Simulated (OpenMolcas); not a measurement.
# M06-HF/ANO-L-VDZP run of OF2 (oxygen difluoride)

Aim: the vertical electron affinity of OF2 (oxygen difluoride) at M06-HF/ANO-L-VDZP, from 2 runs. 

Program for the calculation: OpenMolcas 26.06.

11 further runs of the same task are left out: 11 set aside as unsound or not needed.

**The experiment to reproduce.**

From NIST CCCBDB, for the gas: dipole moment 0.3 D.

How close the calculation comes is told below.

## Step 1: The structure to begin with

The species is OF2 (3 atoms), meant as a singlet with charge 0. SMILES: `FOF`. Geometry: relaxed at PBE0-D4/def2-TZVP.

Bond lengths: F1–O2 1.381 Å, O2–F3 1.381 Å. Angles: F1–O2–F3 103.9°.

## Step 2: Energy and gradient at M06-HF/ANO-L-VDZP

File job.input:

```
>>> EXPORT MOLCAS_PRINT=2

&GATEWAY
 Coord
 3
 angstrom
 F        0.953290      -0.339960       0.488270
 O        0.000520       0.563910       0.062040
 F       -0.953810      -0.223960      -0.550310
 Basis = ANO-L-VDZP
 Group = NoSym

&SEWARD

&SCF
 KSDFT = M06HF
 Thresholds = 1e-06 0.001 0.001 0.01
 PrOrbitals = 1 1

&ALASKA
```

Command:

```bash
$ export MOLCAS_MEM=1860
$ pymolcas job.input > job.log
```

The log of the run:

```text
--- Start Module: gateway ---
[...]
--- Stop Module: gateway /rc=_RC_ALL_IS_WELL_ ---
[...]
      Basis functions           42
[...]
--- Start Module: scf ---
[...]
       Convergence after   9 Iterations
[...]
::    Total KS-DFT energy                            -274.6828866521
[...]
      Total spin, S                                     0.0000000000
[...]
      Total electronic charge=   26.000000
      Total            charge=   -0.000000
[...]
      Dipole Moment (debye):
      Origin of the operator (angstrom)=   -0.0000   -0.0314   -0.0035
                   X=  4.0371E-04               Y=  4.0932E-01               Z=  4.5046E-02           Total=  4.1179E-01
      Quadrupole Moment (debye*angstrom):
[...]
--- Stop Module: scf /rc=_RC_ALL_IS_WELL_ ---
[...]
--- Start Module: alaska ---
[...]
 *              Molecular gradients               *
 **************************************************
  Irreducible representation: a
 ------------------------------------------------------------------------------------------
                              X                       Y                       Z
 ------------------------------------------------------------------------------------------
  F1                1.12204792562842E-02   -5.65263929232795E-03    5.56624206593437E-03
  O2                1.47218338241162E-05    9.94432540244894E-03    1.09710437629107E-03
  F3               -1.12352010901429E-02   -4.29168611013342E-03   -6.66334644220878E-03
 ------------------------------------------------------------------------------------------
--- Stop Module: alaska /rc=_RC_ALL_IS_WELL_ ---
[...]
```

Run time: 7.5 s. Hardware: 1 thread of Arm Neoverse V2, shared host; peak memory 0.38 GiB.

## Step 3: The doublet anion at the same level

File job.input:

```
&GATEWAY
  Coord
  3
  angstrom
  F        0.953290      -0.339960       0.488270
  O        0.000520       0.563910       0.062040
  F       -0.953810      -0.223960      -0.550310
  Basis=ANO-L-VDZP
  Group=NoSym

&SEWARD

&SCF
  UHF
  Charge=-1
  Spin=2
  KSDFT=M06HF
  Thresholds=1e-06 0.001 0.001 0.01
  PrOrbitals=1 1

&ALASKA
```

Command:

```bash
$ export MOLCAS_MEM=1860
$ pymolcas job.input > job.log
```

The log of the run:

```text
--- Start Module: gateway ---
[...]
--- Stop Module: gateway /rc=_RC_ALL_IS_WELL_ ---
[...]
      Basis functions           42
[...]
--- Start Module: scf ---
[...]
       Convergence after  13 Iterations
[...]
::    Total KS-DFT energy                            -274.6407749256
[...]
      Total spin, S                                     0.5054822127
[...]
      Total electronic charge=   27.000000
      Total            charge=   -1.000000
[...]
      Dipole Moment (debye):
      Origin of the operator (angstrom)=   -0.0000   -0.0314   -0.0035
                   X=  6.9737E-04               Y=  1.8604E-01               Z=  2.0757E-02           Total=  1.8719E-01
      Center of Charge (angstrom)
[...]
--- Stop Module: scf /rc=_RC_ALL_IS_WELL_ ---
[...]
--- Start Module: alaska ---
[...]
 *              Molecular gradients               *
 **************************************************
  Irreducible representation: a
 ------------------------------------------------------------------------------------------
                              X                       Y                       Z
 ------------------------------------------------------------------------------------------
  F1               -6.31687553119322E-02    6.87226367641003E-03   -3.40690097581930E-02
  O2               -1.23282112904129E-04   -6.15905749718593E-03   -7.42428560580710E-04
  F3                6.32920374248149E-02   -7.13206179222770E-04    3.48114383187674E-02
 ------------------------------------------------------------------------------------------
--- Stop Module: alaska /rc=_RC_ALL_IS_WELL_ ---
[...]
```

It took 9 s on 1 thread of Arm Neoverse V2, shared host; peak memory 0.38 GiB.

## Step 4: Summary of results

At M06-HF/ANO-L-VDZP:

```
                                         quantity          value
                        singlet OF2: total energy  -274.68289 Eh
                       singlet OF2: dipole moment         0.41 D
                         singlet OF2: HOMO energy      -15.84 eV
                         singlet OF2: LUMO energy        1.86 eV
                       singlet OF2: HOMO–LUMO gap       17.69 eV
            singlet OF2: largest force on an atom     0.707 eV/Å
                      doublet anion: total energy  -274.64077 Eh
doublet anion: HOMO energy (highest over α and β)       -0.35 eV
 doublet anion: LUMO energy (lowest over α and β)       11.76 eV
                              doublet anion: ⟨S²⟩          0.761
vertical electron affinity (to the doublet anion)      -1.146 eV
```

**Reading.** This program's gradients are faulty for this kind of reference, so any forces in the log (doublet anion) can't be trusted; the energy can. The anion lies 1.15 eV (111 kJ/mol) above the neutral: the electron isn't bound at this level, and such a value depends on the basis. Without diffuse functions anions come out too high. The largest force (singlet OF2) is 0.71 eV/Å: the shape isn't a stationary point for this species at this level. Mulliken charges (singlet OF2) run from -0.08 on F1 to +0.17 on O2. At M06-HF/ANO-L-VDZP: The measured dipole moment is 0.30 D (NIST CCCBDB); the computed value is 0.11 D (37 %) too high. Mulliken charges (doublet anion) run from -0.40 on F3 to -0.20 on O2.
